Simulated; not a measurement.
**Data sheet: Bi (DFT)**

Bi:
```yaml
crystal:
  lattice:
    - [2.26273, 1.30639, 3.88287]
    - [-2.26273, 1.30639, 3.88287]
    - [0.00000, -2.61278, 3.88287]
  atoms:
    - { symbol: Bi, position: [0.23669, 0.23669, 0.23669] }
    - { symbol: Bi, position: [0.76331, 0.76331, 0.76331] }
```

Space group R-3m (No. 166), A7 (α-As type); conventional cell a = b = 4.525 Å, c = 11.649 Å, α = β = 90.00°, γ = 120.00°.

Method: PBEsol in a plane-wave PAW code. Structure relaxed to zero pressure with the same functional. Other levels are named where they apply.

Cell and energy:

```
Item                   Value
---------------  -----------
Volume per atom     34.43 Å³
Density          10.08 g/cm³
```

Electronic structure:

```
Property                                                                                                    Value
------------------------------------  ---------------------------------------------------------------------------
Electronic character                  no gap, with almost no states at the Fermi level (zero-gap or semimetallic)
Density of states at the Fermi level                                 0.02 states/eV per atom (mean over ±0.08 eV)
Gap with spin–orbit coupling                                                                      none (metallic)
```

Mechanics:

```
Property                                                                                                      Result
--------------------------------------------  ----------------------------------------------------------------------
Bulk modulus (Birch–Murnaghan fit)                                                                          37.2 GPa
Pressure derivative B′                                                                                           6.9
Elastic constants (relaxed ions, GPa)         C11 = 70.8, C12 = 32.3, C13 = 27.6, C14 = -5.7, C33 = 41.1, C44 = 10.1
Mechanical stability                                                          stable (all eigenvalues of C positive)
Hill bulk and shear moduli                                                                         38.0 and 12.7 GPa
Young's modulus                                                                                             34.2 GPa
Poisson's ratio                                                                                                 0.35
Debye temperature from the elastic constants                                                                   115 K
```

Phonons:

```
Quantity                                       Result
-----------------------------  ----------------------
Highest zone-centre frequency                 96 cm⁻¹
Zone-centre stability          no imaginary mode at Γ
```

Measured values beside these (the calculation is for a static lattice, so differences also hold thermal and zero-point effects unless the basis says static lattice):

```tsv
quantity	measured	PBEsol	basis and source
V (Å³/atom)	35.13	34.43	static lattice; 0 K; as given in K. Lejaeghere, V. Van Speybroeck, G. Van Oost et al., Critical reviews in solid state and materials sciences (2013), arXiv:1204.2733
B₀ (GPa)	32.1	37.2	static lattice; 0 K; as given in K. Lejaeghere, V. Van Speybroeck, G. Van Oost et al., Critical reviews in solid state and materials sciences (2013), arXiv:1204.2733
C11 (GPa)	69.3	70.8	0 K or low temperature; 4 K; as given in B. Arnaud, S. Lebègue, G. Raffy, Physical review. B. (2016), arXiv:1602.08959
C12 (GPa)	24.5	32.3	0 K or low temperature; 4 K; as given in B. Arnaud, S. Lebègue, G. Raffy, Physical review. B. (2016), arXiv:1602.08959
C13 (GPa)	25.4	27.6	0 K or low temperature; 4 K; as given in B. Arnaud, S. Lebègue, G. Raffy, Physical review. B. (2016), arXiv:1602.08959
C33 (GPa)	40.4	41.1	0 K or low temperature; 4 K; as given in B. Arnaud, S. Lebègue, G. Raffy, Physical review. B. (2016), arXiv:1602.08959
C44 (GPa)	13.5	10.1	0 K or low temperature; 4 K; as given in B. Arnaud, S. Lebègue, G. Raffy, Physical review. B. (2016), arXiv:1602.08959
```

The PBEsol relaxation kept the symmetry of its start. As this level gives no gap, shear constants depend on the k-mesh and smearing (Fermi–Dirac, 0.1 eV here). As this level gives no gap, phonon frequencies hold no LO–TO term and depend on the k-mesh and smearing (Fermi–Dirac, 0.1 eV here). Axis ratios of metals converge slowly with the k-mesh, so a and c are less sure than the volume. Spin–orbit coupling is left out wherever it is not named.

Potentials: the earlier of the program's two PAW sets. The files were generated under PBE; for other functionals the program regenerates the frozen cores, and for LDA and PBEsol the local potential too.
